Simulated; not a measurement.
According to r²SCAN (plane waves, PAW), SnPd3 in the Cu3Au type structure (Pm-3m) relaxes to a = 4.002 Å. Sn has 12 nearest neighbours from 2.83 Å (cuboctahedral); Pd has 12 nearest neighbours from 2.83 Å (cuboctahedral). Against the elements it lies at -0.51 eV/atom, with no fitted shifts.

Electronic character: metallic (no gap).

Measured, for comparison: ΔH_f (eV/atom) -0.60 [room temperature; 298 K; as given in Amanda Wang, Ryan Kingsbury, Matthew McDermott et al., Scientific Reports (2021), doi:10.1038/s41598-021-94550-5] against -0.51. The calculation is for a static lattice.

The first step of the workflow began from a Materials Project structure, measured or hypothetical; the Crystallography Open Database files this formula in space group No. 221, but the cells were not matched. Whether it is the stable phase at ambient conditions was not checked. The r²SCAN relaxation kept the symmetry of its start; whether a distortion lowers the energy is not shown. No spin polarisation was allowed. The references are the lowest solids computed at this level, not always the standard phases. Scalar-relativistic: spin–orbit coupling is off unless named, which matters more the heavier the elements.

Potentials: the later of the program's two PAW sets.
